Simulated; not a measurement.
# CH₃B (triplet): correlated methods under varied settings at distance B1–C2 = 2.404 Å

What do other methods and options give for CH₃B (triplet) at this geometry, and how long do they take?

Program: an electronic-structure code, Gaussian basis. Level of theory: the settings change from run to run. These are calculated values, not measurements.

21 further runs of the same task are left out: 18 that didn't finish, 3 set aside as unsound or not needed.

### 1 The geometry

The geometry derives from a PBE0/def2-TZVP stationary point (not a proven minimum). One bond is set to the value named and the two fragments are kept rigid.

5 atoms, charge 0, spin multiplicity 3.

Atoms are counted from 1 here; the program's logs count them from 0.

Bond lengths: B1–H3 1.194 Å, C2–H4 1.092 Å, C2–H5 1.087 Å. Angles: H4–C2–H5 113.6°.

As a file:

```xyz
5
CH3B
B     0.00000   -0.24233    1.30052
C     0.00000    0.13271   -1.07405
H     0.00000    0.56818    2.17679
H     0.00000    1.12601   -1.52673
H     0.00000   -0.67632   -1.80076
```

### 2 HF/def2-mTZVP

in.yaml

```yaml
crystal:
  periodic: [false, false, false]
  atoms:
    - {symbol: B, position_ang: [0.000000, -0.242331, 1.300518]}
    - {symbol: C, position_ang: [0.000000, 0.132707, -1.074048]}
    - {symbol: H, position_ang: [0.000000, 0.568177, 2.176788]}
    - {symbol: H, position_ang: [0.000000, 1.126006, -1.526734]}
    - {symbol: H, position_ang: [0.000000, -0.676321, -1.800758]}
basis:
  gaussian: {orbitals: def2-mTZVP}
magnetization: {spin_polarized: false, initial_magnetization: 2}
hamiltonian: {xc: hf}
output: {forces: true, orbitals: {seedname: orbitals}}
```

The run is started by

```sh
dft run in.yaml --threads 1 --pin off --events-out ev --progress --plain --max-ram 2393MiB
```

The program printed:

```text
Functional definition: HF
  name "HF"
  cite "Fock, Z. Phys. 61, 126 (1930) doi:10.1007/BF01340294"
  parent pbe
  exchange = exact_x
  correlation = 0
457 factors; integrals over basis functions are off by at most 1.2e-3 eV
mean field evaluation 1: about -1740.6287 eV, gradient 1.9e1 eV
mean field evaluation 2: about -1740.6290 eV, gradient 1.9e1 eV
mean field evaluation 4: about -1742.7592 eV, gradient 5.1e0 eV
mean field evaluation 8: about -1743.2064 eV, gradient 3.4e-1 eV
mean field evaluation 16: about -1742.1686 eV, gradient 5.2e0 eV
mean field evaluation 32: about -1740.4835 eV, gradient 1.4e1 eV
mean field -1743.20824735 eV, -64.0617215010 hartree, gradient 2.2e-5 eV, S^2 2.000000; 0 other end points of the search recorded, 0 dependent functions left out
the calculation of the forces begins
reference -1743.20824735 eV, -64.0617215010 hartree; 8, 6 occupied and 39, 41 virtual orbitals, 457 factors
Total energy: -1743.20824735 eV, -64.0617215010 hartree
Atom 0 at     0.000000    -0.242331     1.300518 Å, force    -0.000000     0.405189    -3.786063 eV/Å
Atom 1 at     0.000000     0.132707    -1.074048 Å, force     0.000000    -0.056387     2.755635 eV/Å
Atom 2 at     0.000000     0.568177     2.176788 Å, force    -0.000000     0.031637    -0.529661 eV/Å
Atom 3 at     0.000000     1.126006    -1.526734 Å, force    -0.000000    -0.291762     0.740377 eV/Å
Atom 4 at     0.000000    -0.676321    -1.800758 Å, force    -0.000000    -0.088677     0.819711 eV/Å
Dipole moment:    -0.000000     0.059713     0.266326 e Å
```

Run time: 0.36 s. Hardware: 1 thread of Arm Neoverse V2, shared host.

### 3 MP2 on UHF/def2-SVP

in.yaml: that of step 2 with these lines changed.

```diff
@@ -9,5 +9,4 @@
 basis:
-  gaussian: {orbitals: def2-mTZVP}
-magnetization: {spin_polarized: false, initial_magnetization: 2}
-hamiltonian: {xc: hf}
-output: {forces: true, orbitals: {seedname: orbitals}}
+  gaussian: {orbitals: def2-SVP}
+magnetization: {spin_polarized: true, initial_magnetization: 2}
+correlation: {method: mp2, electrons: outside_noble_gas}
```

Same command.

The program printed:

```text
Functional definition: HF
  name "HF"
  cite "Fock, Z. Phys. 61, 126 (1930) doi:10.1007/BF01340294"
  parent pbe
  exchange = exact_x
  correlation = 0
450 factors; integrals over basis functions are off by at most 1.3e-3 eV
mean field evaluation 1: about -1739.2579 eV, gradient 1.4e1 eV
mean field evaluation 2: about -1739.2589 eV, gradient 1.4e1 eV
mean field evaluation 4: about -1741.6369 eV, gradient 3.1e0 eV
mean field evaluation 8: about -1742.0582 eV, gradient 2.2e-1 eV
mean field evaluation 16: about -1741.0434 eV, gradient 4.7e0 eV
mean field evaluation 32: about -1739.3169 eV, gradient 4.7e-1 eV
mean field -1742.06055180 eV, -64.0195444674 hartree, gradient 2.4e-6 eV, S^2 2.276621; 4 other end points of the search recorded, 0 dependent functions left out
2 core orbitals not correlated: weight in the atoms' cores, before any rotation towards them, 1.000 or more for the frozen orbitals, at most 0.000 for the correlated occupied ones
reference -1742.06055180 eV, -64.0195444674 hartree; 6, 4 occupied and 35, 37 virtual orbitals, 450 factors
second order -4.27675638 eV of doubles, -0.00000000 eV of singles
Total energy: -1746.33730817 eV, -64.1767123655 hartree
```

It took 0.33 s on 1 thread of Arm Neoverse V2, shared host.

From the report: ⟨S²⟩ of the determinant 2.277 (pure triplet: 2.00).

### 4 BCCD/def2-SVP

in.yaml: that of step 3 with these lines changed.

```diff
@@ -10,3 +10,5 @@
   gaussian: {orbitals: def2-SVP}
-magnetization: {spin_polarized: true, initial_magnetization: 2}
-correlation: {method: mp2, electrons: outside_noble_gas}
+magnetization: {spin_polarized: false, initial_magnetization: 2}
+hamiltonian: {xc: {name: PBE0}}
+correlation: {method: bccd, electrons: outside_noble_gas}
+output: {forces: true}
```

The command is unchanged.

The program printed, cut to the lines that bear on the results:

```text
Functional definition: PBE0
  name "PBE0"
  cite "Adamo & Barone, J. Chem. Phys. 110, 6158 (1999) doi:10.1063/1.478522"
  cite "Perdew, Burke & Ernzerhof, Phys. Rev. Lett. 77, 3865 (1996) doi:10.1103/PhysRevLett.77.3865"
  parent pbe
[...]
450 factors; integrals over basis functions are off by at most 1.3e-3 eV
[...]
mean field -1750.75210255 eV, -64.3389530661 hartree, gradient 1.5e-6 eV, S^2 2.000000; 3 other end points of the search recorded, 0 dependent functions left out
[...]
2 core orbitals not correlated: weight in the atoms' cores, before any rotation towards them, 1.000 or more for the frozen orbitals, at most 0.000 for the correlated occupied ones
reference -1741.24511768 eV, -63.9895778164 hartree; 6, 4 occupied and 35, 37 virtual orbitals, 450 factors
second order -5.20858164 eV of doubles, -0.28873393 eV of singles
cycle   1  -5.95838941 eV  change   -4.6e-1 eV  update   8.5e-2
[...]
cycle  19  -6.30900247 eV  change    8.2e-7 eV  update   3.7e-7
[...]
Total energy: -1747.55412015 eV, -64.2214293808 hartree
Atom 0 at     0.000000    -0.242331     1.300518 Å, force     0.000000    -0.209410    -3.508848 eV/Å
Atom 1 at     0.000000     0.132707    -1.074048 Å, force    -0.000000    -0.088476     2.579430 eV/Å
Atom 2 at     0.000000     0.568177     2.176788 Å, force    -0.000000     0.547574     0.133537 eV/Å
Atom 3 at     0.000000     1.126006    -1.526734 Å, force    -0.000000     0.407638     0.469258 eV/Å
Atom 4 at     0.000000    -0.676321    -1.800758 Å, force    -0.000000    -0.657326     0.326623 eV/Å
Dipole moment:     0.000000     0.110899     0.127306 e Å
```

Wall time 5.5 s (1 thread of Arm Neoverse V2, shared host).

From the report: correlation -6.3090 eV; largest double amplitude 0.08.

### 5 CISD/6-31G

in.yaml: that of step 4 with these lines changed.

```diff
@@ -9,6 +9,4 @@
 basis:
-  gaussian: {orbitals: def2-SVP}
+  gaussian: {orbitals: 6-31G}
 magnetization: {spin_polarized: false, initial_magnetization: 2}
-hamiltonian: {xc: {name: PBE0}}
-correlation: {method: bccd, electrons: outside_noble_gas}
-output: {forces: true}
+correlation: {active_space: {ras: {orbitals: [4, 2, 16], electrons: 10, max_holes: 2, max_particles: 2}, fixed_orbitals: true}}
```

Same command.

The program printed:

```text
Functional definition: HF
  name "HF"
  cite "Fock, Z. Phys. 61, 126 (1930) doi:10.1007/BF01340294"
  parent pbe
  exchange = exact_x
  correlation = 0
349 factors; integrals over basis functions are off by at most 2.8e-4 eV
mean field evaluation 1: about -1740.0755 eV, gradient 1.7e1 eV
mean field evaluation 2: about -1740.0732 eV, gradient 1.7e1 eV
mean field evaluation 4: about -1741.9714 eV, gradient 4.2e0 eV
mean field evaluation 8: about -1742.2415 eV, gradient 1.6e-1 eV
mean field evaluation 16: about -1737.3564 eV, gradient 9.5e0 eV
mean field evaluation 32: about -1742.2421 eV, gradient 1.3e-6 eV
mean field evaluation 64: about -1738.2722 eV, gradient 1.9e-2 eV
mean field -1742.24207612 eV, -64.0262153633 hartree, gradient 3.5e-6 eV, S^2 2.000000; 7 other end points of the search recorded, 0 dependent functions left out
reference -1742.24207612 eV, -64.0262153633 hartree; 8, 6 occupied and 16, 18 virtual orbitals, 349 factors
state -1746.18507137 eV, -64.1711177660 hartree
Total energy: -1746.18507137 eV, -64.1711177660 hartree
```

Run time: 0.63 s. Hardware: 1 thread of Arm Neoverse V2, shared host.

From the report: 19,992 determinants.

### 6 CASSCF(2,4)/cc-pVDZ

in.yaml: that of step 5 with these lines changed.

```diff
@@ -9,4 +9,4 @@
 basis:
-  gaussian: {orbitals: 6-31G}
+  gaussian: {orbitals: cc-pVDZ}
 magnetization: {spin_polarized: false, initial_magnetization: 2}
-correlation: {active_space: {ras: {orbitals: [4, 2, 16], electrons: 10, max_holes: 2, max_particles: 2}, fixed_orbitals: true}}
+correlation: {active_space: {window: {electrons: 2, orbitals: 4}, states: [{multiplicity: 3, weights: [1, 1]}], root: 1}}
```

The command is unchanged.

The program printed:

```text
Functional definition: HF
  name "HF"
  cite "Fock, Z. Phys. 61, 126 (1930) doi:10.1007/BF01340294"
  parent pbe
  exchange = exact_x
  correlation = 0
790 factors; integrals over basis functions are off by at most 1.9e-7 eV
mean field evaluation 1: about -1740.6936 eV, gradient 1.7e1 eV
mean field evaluation 2: about -1740.6936 eV, gradient 1.7e1 eV
mean field evaluation 4: about -1742.6442 eV, gradient 4.7e0 eV
mean field evaluation 8: about -1742.9953 eV, gradient 2.7e-1 eV
mean field evaluation 16: about -1741.9503 eV, gradient 1.5e-1 eV
mean field evaluation 32: about -1739.1089 eV, gradient 1.6e-6 eV
mean field evaluation 64: about -1739.1090 eV, gradient 1.3e-1 eV
mean field -1742.99677190 eV, -64.0539499217 hartree, gradient 3.8e-6 eV, S^2 2.000000; 7 other end points of the search recorded, 0 dependent functions left out
reference -1742.99677190 eV, -64.0539499217 hartree; 8, 6 occupied and 35, 37 virtual orbitals, 790 factors
state -1742.94934909 eV, -64.0522071656 hartree
state -1741.03881964 eV, -63.9819965032 hartree
Total energy: -1741.03881964 eV, -63.9819965032 hartree
```

It took 1.1 s on 1 thread of Arm Neoverse V2, shared host.

From the report: 16 determinants; active occupations (of the averaged states) 1.00, 0.50, 0.50, 0.00.

### 7 BCCD(T) on UHF/6-31G*

in.yaml: that of step 6 with these lines changed.

```diff
@@ -9,4 +9,4 @@
 basis:
-  gaussian: {orbitals: cc-pVDZ}
-magnetization: {spin_polarized: false, initial_magnetization: 2}
-correlation: {active_space: {window: {electrons: 2, orbitals: 4}, states: [{multiplicity: 3, weights: [1, 1]}], root: 1}}
+  gaussian: {orbitals: "6-31G*"}
+magnetization: {spin_polarized: true, initial_magnetization: 2}
+correlation: {method: bccd_t, electrons: outside_noble_gas}
```

Same command.

The program printed, cut to the lines that bear on the results:

```text
Functional definition: HF
  name "HF"
  cite "Fock, Z. Phys. 61, 126 (1930) doi:10.1007/BF01340294"
  parent pbe
[...]
377 factors; integrals over basis functions are off by at most 7.7e-4 eV
[...]
mean field -1743.32156457 eV, -64.0658858322 hartree, gradient 2.1e-6 eV, S^2 2.284764; 12 other end points of the search recorded, 0 dependent functions left out
determinant -1743.32156457 eV, -64.0658858322 hartree, with singles and doubles -1748.28879044 eV, -64.2484280161 hartree
determinant -1741.43806391 eV, -63.9966684594 hartree, with singles and doubles -1746.62523205 eV, -64.1872933728 hartree
determinant -1741.00154071 eV, -63.9806265279 hartree, with singles and doubles -1746.70574604 eV, -64.1902522072 hartree
determinant -1740.73153056 eV, -63.9707038379 hartree, with singles and doubles -1745.39700303 eV, -64.1421567888 hartree
determinant -1740.49768598 eV, -63.9621102079 hartree, with singles and doubles -1745.44292674 eV, -64.1438444538 hartree
determinant -1740.49114636 eV, -63.9618698816 hartree, with singles and doubles -1745.16737909 eV, -64.1337182645 hartree
determinant -1740.47627670 eV, -63.9613234314 hartree, with singles and doubles -1745.08754809 eV, -64.1307845295 hartree
determinant -1739.47448405 eV, -63.9245082307 hartree, with singles and doubles -1743.82445148 eV, -64.0843665852 hartree
2 core orbitals not correlated: weight in the atoms' cores, before any rotation towards them, 1.000 or more for the frozen orbitals, at most 0.000 for the correlated occupied ones
reference -1743.32156457 eV, -64.0658858322 hartree; 6, 4 occupied and 28, 30 virtual orbitals, 377 factors
second order -3.79136624 eV of doubles, -0.00000000 eV of singles
cycle   1  -4.97778074 eV  change   -1.1e-2 eV  update   2.7e-2
[...]
cycle  15  -4.94765258 eV  change   -8.5e-7 eV  update   3.8e-6
perturbative correction -0.19667445 eV, -0.0072276527 hartree
Total energy: -1748.46589160 eV, -64.2549363635 hartree
```

It took 2.7 s on 1 thread of Arm Neoverse V2, shared host.

From the report: ⟨S²⟩ of the determinant 2.285 (pure triplet: 2.00); correlation -5.1443 eV; largest double amplitude 0.09.

### 8 BCCD(T)/cc-pVDZ

in.yaml: that of step 7 with these lines changed.

```diff
@@ -9,4 +9,5 @@
 basis:
-  gaussian: {orbitals: "6-31G*"}
+  gaussian: {orbitals: cc-pVDZ}
 magnetization: {spin_polarized: true, initial_magnetization: 2}
-correlation: {method: bccd_t, electrons: outside_noble_gas}
+hamiltonian: {xc: {name: r2SCAN}}
+correlation: {method: bccd_t, electrons: valence}
```

The command is unchanged.

The program printed, cut to the lines that bear on the results:

```text
Functional definition: r2SCAN
  name "r2SCAN"
  cite "Furness, Kaplan, Ning, Perdew & Sun, J. Phys. Chem. Lett. 11, 8208 (2020) doi:10.1021/acs.jpclett.0c02405"
  cite "Furness, Kaplan, Ning, Perdew & Sun, J. Phys. Chem. Lett. 11, 9248 (2020) doi:10.1021/acs.jpclett.0c03077"
  parent r2scan
[...]
395 factors; integrals over basis functions are off by at most 1.4e-3 eV
[...]
mean field -1753.69817437 eV, -64.4472192088 hartree, gradient 1.1e-6 eV, S^2 2.035844; 1 other end points of the search recorded, 0 dependent functions left out
2 core orbitals not correlated: weight in the atoms' cores, before any rotation towards them, 1.000 or more for the frozen orbitals, at most 0.000 for the correlated occupied ones
reference -1742.96341267 eV, -64.0527239924 hartree; 6, 4 occupied and 35, 37 virtual orbitals, 395 factors
second order -5.13457801 eV of doubles, -0.25098990 eV of singles
cycle   1  -5.85924717 eV  change   -4.7e-1 eV  update   8.0e-2
[...]
cycle  15  -6.20039972 eV  change   -1.5e-7 eV  update   9.7e-6
perturbative correction -0.20527904 eV, -0.0075438654 hartree
Total energy: -1749.36909143 eV, -64.2881283449 hartree
```

Run time: 3.6 s. Hardware: 1 thread of Arm Neoverse V2, shared host.

From the report: ⟨S²⟩ of the determinant 2.036 (pure triplet: 2.00); correlation -6.4057 eV; largest double amplitude 0.08.

### 9 BCCD/cc-pVDZ

in.yaml: that of step 8 with these lines changed.

```diff
@@ -11,3 +11,4 @@
 magnetization: {spin_polarized: true, initial_magnetization: 2}
-hamiltonian: {xc: {name: r2SCAN}}
-correlation: {method: bccd_t, electrons: valence}
+hamiltonian: {xc: {name: PBE0}}
+correlation: {method: bccd, electrons: all}
+output: {forces: true}
```

Same command.

The program printed, cut to the lines that bear on the results:

```text
Functional definition: PBE0
  name "PBE0"
  cite "Adamo & Barone, J. Chem. Phys. 110, 6158 (1999) doi:10.1063/1.478522"
  cite "Perdew, Burke & Ernzerhof, Phys. Rev. Lett. 77, 3865 (1996) doi:10.1103/PhysRevLett.77.3865"
  parent pbe
[...]
395 factors; integrals over basis functions are off by at most 1.4e-3 eV
[...]
mean field -1752.29204417 eV, -64.3955448771 hartree, gradient 5.4e-6 eV, S^2 2.041073; 2 other end points of the search recorded, 0 dependent functions left out
reference -1743.07381654 eV, -64.0567812600 hartree; 8, 6 occupied and 35, 37 virtual orbitals, 395 factors
second order -5.14217557 eV of doubles, -0.22072916 eV of singles
cycle   1  -5.87086245 eV  change   -5.1e-1 eV  update   7.4e-2
[...]
cycle  19  -6.19748255 eV  change    9.3e-8 eV  update   7.5e-7
[...]
Total energy: -1749.27129910 eV, -64.2845345431 hartree
Atom 0 at     0.000000    -0.242331     1.300518 Å, force     0.000000    -0.321866    -3.510426 eV/Å
Atom 1 at     0.000000     0.132707    -1.074048 Å, force     0.000000    -0.099693     2.623406 eV/Å
Atom 2 at     0.000000     0.568177     2.176788 Å, force     0.000000     0.643072     0.232983 eV/Å
Atom 3 at     0.000000     1.126006    -1.526734 Å, force    -0.000000     0.552235     0.415943 eV/Å
Atom 4 at     0.000000    -0.676321    -1.800758 Å, force     0.000000    -0.773748     0.238094 eV/Å
Dipole moment:    -0.000000     0.109588     0.126516 e Å
```

Run time: 7 s. Hardware: 1 thread of Arm Neoverse V2, shared host.

From the report: ⟨S²⟩ of the determinant 2.041 (pure triplet: 2.00); correlation -6.1975 eV; largest double amplitude 0.08.

### 10 CISD/def2-mTZVP

in.yaml: that of step 9 with these lines changed.

```diff
@@ -9,6 +9,5 @@
 basis:
-  gaussian: {orbitals: cc-pVDZ}
-magnetization: {spin_polarized: true, initial_magnetization: 2}
-hamiltonian: {xc: {name: PBE0}}
-correlation: {method: bccd, electrons: all}
-output: {forces: true}
+  gaussian: {orbitals: def2-mTZVP}
+magnetization: {spin_polarized: false, initial_magnetization: 2}
+hamiltonian: {pseudopotentials: {relativity: none}}
+correlation: {active_space: {ras: {orbitals: [4, 2, 39], electrons: 10, max_holes: 2, max_particles: 2}, fixed_orbitals: true}}
```

The command is unchanged.

The program printed:

```text
Functional definition: HF
  name "HF"
  cite "Fock, Z. Phys. 61, 126 (1930) doi:10.1007/BF01340294"
  parent pbe
  exchange = exact_x
  correlation = 0
457 factors; integrals over basis functions are off by at most 1.2e-3 eV
mean field evaluation 1: about -1740.6287 eV, gradient 1.9e1 eV
mean field evaluation 2: about -1740.6290 eV, gradient 1.9e1 eV
mean field evaluation 4: about -1742.7592 eV, gradient 5.1e0 eV
mean field evaluation 8: about -1743.2064 eV, gradient 3.4e-1 eV
mean field evaluation 16: about -1737.4905 eV, gradient 2.4e1 eV
mean field evaluation 32: about -1742.1681 eV, gradient 1.2e0 eV
mean field -1743.20824735 eV, -64.0617215010 hartree, gradient 2.5e-6 eV, S^2 2.000000; 5 other end points of the search recorded, 0 dependent functions left out
reference -1743.20824735 eV, -64.0617215010 hartree; 8, 6 occupied and 39, 41 virtual orbitals, 457 factors
state -1748.50019289 eV, -64.2561969127 hartree
Total energy: -1748.50019289 eV, -64.2561969127 hartree
```

It took 2.7 s on 1 thread of Arm Neoverse V2, shared host.

From the report: 114,604 determinants.

### 11 All runs side by side

Where basis and cores are those of an earlier RCCSDT(Q)/cc-pVDZ run (-1749.4634 eV), and the state is the same kind, the miss against it is given.

```tsv
level	correlated	functions	energy (eV)	from RCCSDT(Q) (meV)	time
HF/def2-mTZVP		47	-1743.2082		0.36 s
MP2 on UHF/def2-SVP	outside noble gas	43	-1746.3373		0.33 s
BCCD/def2-SVP (on PBE0 orbitals)	outside noble gas	43	-1747.5541		5.5 s
CISD/6-31G	outside noble gas	24	-1746.1851		0.63 s
CASSCF(2,4)/cc-pVDZ (excited root 1 of an average)		43	-1741.0388		1.1 s
BCCD(T) on UHF/6-31G*	outside noble gas	36	-1748.4659		2.7 s
BCCD(T)/cc-pVDZ (on r2SCAN orbitals)	valence	43	-1749.3691	94.3	3.6 s
BCCD/cc-pVDZ (on PBE0 orbitals)	all	43	-1749.2713		7 s
CISD/def2-mTZVP	outside noble gas	47	-1748.5002		2.7 s
```

### 12 Results

| quantity | value |
| --- | --- |
| runs | 9 |
| quickest | MP2 on UHF/def2-SVP, 0.33 s |
| slowest | BCCD/cc-pVDZ (on PBE0 orbitals), 7 s |

In words: Total energies in different bases, with other cores or another treatment of relativity can't be set against each other. BCCD/cc-pVDZ (on PBE0 orbitals) took 21 times as long as MP2 on UHF/def2-SVP; the jobs differ in more than the method. Cores frozen from Kohn-Sham orbitals shift the total energy.
